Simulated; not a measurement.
# SiCO (singlet): correlated methods under varied settings at a displaced geometry (v1), part 2 of 2

Gaussian basis; the settings change from run to run. The steps go on from the part before.

## (8) MP2 on RHF/6-31G

The input, in.yaml:

```yaml
crystal:
  periodic: [false, false, false]
  atoms:
    - {symbol: C, position_ang: [-0.015433, -0.009008, -1.704094]}
    - {symbol: Si, position_ang: [-0.016266, -0.025151, 0.116153]}
    - {symbol: O, position_ang: [0.031698, 0.034159, 1.587940]}
basis:
  gaussian: {orbitals: 6-31G}
magnetization: {spin_polarized: false}
correlation: {method: mp2, electrons: outside_noble_gas}
```

On the command line:

```sh
> dft run in.yaml --threads 1 --pin off --events-out ev --progress --plain --max-ram 2393MiB
```

The program printed:

```text
Functional definition: HF
  name "HF"
  cite "Fock, Z. Phys. 61, 126 (1930) doi:10.1007/BF01340294"
  parent pbe
  exchange = exact_x
  correlation = 0
345 factors; integrals over basis functions are off by at most 9.0e-5 eV
mean field evaluation 1: about -10914.7298 eV, gradient 4.5e1 eV
mean field evaluation 2: about -10914.7360 eV, gradient 4.5e1 eV
mean field evaluation 4: about -10919.4621 eV, gradient 2.4e0 eV
mean field evaluation 8: about -10919.5041 eV, gradient 1.4e-1 eV
mean field evaluation 16: about -10919.5034 eV, gradient 3.4e-1 eV
mean field evaluation 32: about -10919.5068 eV, gradient 1.4e-1 eV
mean field evaluation 64: about -10919.5045 eV, gradient 2.1e-3 eV
mean field evaluation 96: about -10919.5045 eV, gradient 8.0e-6 eV
mean field evaluation 128: about -10913.6533 eV, gradient 1.4e1 eV
mean field evaluation 160: about -10919.5020 eV, gradient 6.8e-1 eV
mean field evaluation 192: about -10919.5045 eV, gradient 7.8e-4 eV
mean field -10919.50664232 eV, -401.2844675979 hartree, gradient 1.8e-10 eV, S^2 0.000000; 11 other end points of the search recorded, 0 dependent functions left out; unrestricted orbitals would lower it
unrestricted determinant -10920.60783397 eV, -401.3249356446 hartree, S^2 1.0108
7 core orbitals not correlated: weight in the atoms' cores, before any rotation towards them, 1.000 or more for the frozen orbitals, at most 0.000 for the correlated occupied ones
reference -10919.50664232 eV, -401.2844675979 hartree; 7, 7 occupied and 17, 17 virtual orbitals, 345 factors
second order -7.30674765 eV of doubles, -0.00000000 eV of singles
Total energy: -10926.81338997 eV, -401.5529856213 hartree
```

Wall time 0.93 s (1 thread of Arm Neoverse V1, shared host).

## (9) HF/cc-pVDZ

Edit in.yaml of step 8 so:

```diff
@@ -7,4 +7,6 @@
 basis:
-  gaussian: {orbitals: 6-31G}
+  gaussian: {orbitals: cc-pVDZ}
 magnetization: {spin_polarized: false}
-correlation: {method: mp2, electrons: outside_noble_gas}
+hamiltonian: {xc: hf}
+accuracy: high
+output: {forces: true, orbitals: {seedname: orbitals}}
```

The command is unchanged.

The program printed:

```text
Functional definition: HF
  name "HF"
  cite "Fock, Z. Phys. 61, 126 (1930) doi:10.1007/BF01340294"
  parent pbe
  exchange = exact_x
  correlation = 0
899 factors; integrals over basis functions are off by at most 3.6e-9 eV
mean field evaluation 1: about -10918.6207 eV, gradient 4.4e1 eV
mean field evaluation 2: about -10918.6342 eV, gradient 4.4e1 eV
mean field evaluation 4: about -10923.0539 eV, gradient 3.0e0 eV
mean field evaluation 8: about -10923.1183 eV, gradient 2.3e-3 eV
mean field evaluation 16: about -10923.1177 eV, gradient 3.4e-1 eV
mean field evaluation 32: about -10923.1186 eV, gradient 7.3e-4 eV
mean field evaluation 64: about -10923.1186 eV, gradient 6.7e-4 eV
mean field evaluation 96: about -10922.4219 eV, gradient 1.4e1 eV
mean field evaluation 128: about -10909.2218 eV, gradient 6.3e0 eV
mean field -10923.11891225 eV, -401.4172160693 hartree, gradient 1.4e-8 eV, S^2 0.000000; 2 other end points of the search recorded, 0 dependent functions left out
the calculation of the forces begins
reference -10923.11891225 eV, -401.4172160693 hartree; 14, 14 occupied and 32, 32 virtual orbitals, 899 factors
Total energy: -10923.11891225 eV, -401.4172160693 hartree
Atom 0 at    -0.015433    -0.009008    -1.704094 Å, force    -0.026773    -0.038462    -0.167513 eV/Å
Atom 1 at    -0.016266    -0.025151     0.116153 Å, force    -0.013233    -0.002666    -2.079065 eV/Å
Atom 2 at     0.031698     0.034159     1.587940 Å, force     0.040007     0.041127     2.246578 eV/Å
Dipole moment:    -0.020263    -0.029043    -0.134943 e Å
```

Wall time 2.2 s (1 thread of Arm Neoverse V1, shared host).

## (10) CCSD(T) on RHF/def2-SVP

Edit in.yaml of step 9 so:

```diff
@@ -7,6 +7,5 @@
 basis:
-  gaussian: {orbitals: cc-pVDZ}
+  gaussian: {orbitals: def2-SVP}
 magnetization: {spin_polarized: false}
-hamiltonian: {xc: hf}
-accuracy: high
-output: {forces: true, orbitals: {seedname: orbitals}}
+correlation: {method: ccsd_t, electrons: valence}
+output: {forces: true}
```

Same command.

The program printed:

```text
Functional definition: HF
  name "HF"
  cite "Fock, Z. Phys. 61, 126 (1930) doi:10.1007/BF01340294"
  parent pbe
  exchange = exact_x
  correlation = 0
438 factors; integrals over basis functions are off by at most 8.8e-4 eV
mean field evaluation 1: about -10913.4154 eV, gradient 4.4e1 eV
mean field evaluation 2: about -10913.4167 eV, gradient 4.4e1 eV
mean field evaluation 4: about -10917.7587 eV, gradient 3.0e0 eV
mean field evaluation 8: about -10917.8192 eV, gradient 2.7e-3 eV
mean field evaluation 16: about -10917.8192 eV, gradient 1.8e-2 eV
mean field evaluation 32: about -10917.8199 eV, gradient 1.3e-1 eV
mean field evaluation 64: about -10917.8192 eV, gradient 1.8e-4 eV
mean field evaluation 96: about -10917.8192 eV, gradient 8.3e-7 eV
mean field evaluation 128: about -10917.8192 eV, gradient 2.3e-6 eV
mean field evaluation 160: about -10917.8201 eV, gradient 1.2e-10 eV
mean field evaluation 192: about -10904.5231 eV, gradient 2.3e-1 eV
mean field evaluation 224: about -10913.1267 eV, gradient 5.4e-1 eV
mean field evaluation 256: about -10893.8460 eV, gradient 9.6e0 eV
mean field evaluation 288: about -10901.5344 eV, gradient 1.8e0 eV
mean field evaluation 320: about -10911.2923 eV, gradient 6.2e0 eV
mean field evaluation 352: about -10917.8192 eV, gradient 1.4e-6 eV
mean field evaluation 384: about -10904.5241 eV, gradient 7.2e-3 eV
mean field evaluation 416: about -10913.1160 eV, gradient 5.8e-2 eV
mean field -10917.82006711 eV, -401.2224871020 hartree, gradient 1.2e-10 eV, S^2 0.000000; 10 other end points of the search recorded, 0 dependent functions left out; unrestricted orbitals would lower it
determinant -10917.82006711 eV, -401.2224871020 hartree, with singles and doubles -10928.49960422 eV, -401.6149528521 hartree
determinant -10917.81917773 eV, -401.2224544181 hartree, with singles and doubles -10928.49944983 eV, -401.6149471781 hartree
determinant -10917.82006711 eV, -401.2224871020 hartree, with singles and doubles -10928.50702907 eV, -401.6152257104 hartree
determinant -10917.81917773 eV, -401.2224544181 hartree, with singles and doubles -10928.50684334 eV, -401.6152188847 hartree
mean field evaluation 448: about -10917.8201 eV, gradient 1.9e-6 eV
unrestricted determinant -10919.03584963 eV, -401.2671662856 hartree, S^2 1.0083
7 core orbitals not correlated: weight in the atoms' cores, before any rotation towards them, 1.000 or more for the frozen orbitals, at most 0.000 for the correlated occupied ones
reference -10917.82006711 eV, -401.2224871020 hartree; 7, 7 occupied and 32, 32 virtual orbitals, 438 factors
second order -10.04674891 eV of doubles, -0.00000000 eV of singles
cycle   1  -10.68695892 eV  change    3.1e-6 eV  update   2.1e-6
cycle   2  -10.68695894 eV  change   -2.8e-8 eV  update   1.4e-6
cycle   3  -10.68695965 eV  change   -7.1e-7 eV  update   1.0e-6
cycle   4  -10.68695954 eV  change    1.1e-7 eV  update   4.2e-7
cycle   5  -10.68695993 eV  change   -4.0e-7 eV  update   2.7e-7
cycle   6  -10.68695991 eV  change    2.8e-8 eV  update   1.2e-7
cycle   7  -10.68695984 eV  change    6.2e-8 eV  update   7.4e-8
cycle   8  -10.68695985 eV  change   -3.4e-9 eV  update   5.2e-8
cycle   9  -10.68695979 eV  change    5.4e-8 eV  update   4.2e-8
cycle  10  -10.68695982 eV  change   -3.1e-8 eV  update   4.4e-8
cycle   1  -10.68695921 eV  update   2.1e-7
cycle   2  -10.68695906 eV  change    1.5e-7 eV  update   1.2e-7
cycle   3  -10.68695888 eV  change    1.7e-7 eV  update   7.4e-8
cycle   4  -10.68695884 eV  change    4.4e-8 eV  update   3.2e-8
cycle   5  -10.68695883 eV  change    8.1e-9 eV  update   1.4e-8
cycle   6  -10.68695884 eV  change   -1.1e-8 eV  update   6.7e-9
cycle   7  -10.68695884 eV  change   -1.6e-9 eV  update   2.9e-9
cycle   8  -10.68695884 eV  change  -6.2e-10 eV  update   1.6e-9
perturbative correction -0.51769775 eV, -0.0190250413 hartree
the calculation of the forces begins
Total energy: -10929.02472370 eV, -401.6342506369 hartree
Atom 0 at    -0.015433    -0.009008    -1.704094 Å, force    -0.011627    -0.013533    -0.459851 eV/Å
Atom 1 at    -0.016266    -0.025151     0.116153 Å, force    -0.119687    -0.145165    -4.018782 eV/Å
Atom 2 at     0.031698     0.034159     1.587940 Å, force     0.131314     0.158699     4.478632 eV/Å
Dipole moment:    -0.011436    -0.016223    -0.096693 e Å
```

Run time: 5.5 s. Hardware: 1 thread of Arm Neoverse V1, shared host.

From the report: correlation -11.2047 eV; T1 0.033; largest double amplitude 0.09.

## (11) All runs side by side

 † marks a result that the program doubts.

```csv
level,correlated,functions,energy (eV),time
"NEVPT2(10,6)/cc-pVDZ †",valence,46,-10932.6416,7 s
MP2 on RHF/def2-mTZVP,valence,65,-10935.0082,3.9 s
MP2 on UHF/cc-pVDZ,valence,46,-10934.0450,4.9 s
"MRCISD+Q(relaxed)(4,3)/STO-3G (mean of several states)",outside noble gas,19,-10795.6784,0.87 s
CISD/cc-pVDZ,outside noble gas,46,-10932.6186,1.3 s
CCSD(T) on RHF/cc-pVDZ,all,46,-10934.6950,12 s
MP2 on RHF/6-31G,outside noble gas,31,-10926.8134,0.93 s
HF/cc-pVDZ,,46,-10923.1189,2.2 s
CCSD(T) on RHF/def2-SVP,valence,46,-10929.0247,5.5 s
```

## (12) Outcome

What follows sums up all 2 parts.

| quantity | value |
| --- | --- |
| runs | 9 |
| quickest | MRCISD+Q(relaxed)(4,3)/STO-3G (mean of several states), 0.87 s |
| slowest | CCSD(T) on RHF/cc-pVDZ, 12 s |

What this shows: Total energies in different bases, with other cores or another treatment of relativity can't be set against each other. CCSD(T) on RHF/cc-pVDZ took 14 times as long as MRCISD+Q(relaxed)(4,3)/STO-3G (mean of several states); the jobs differ in more than the method.
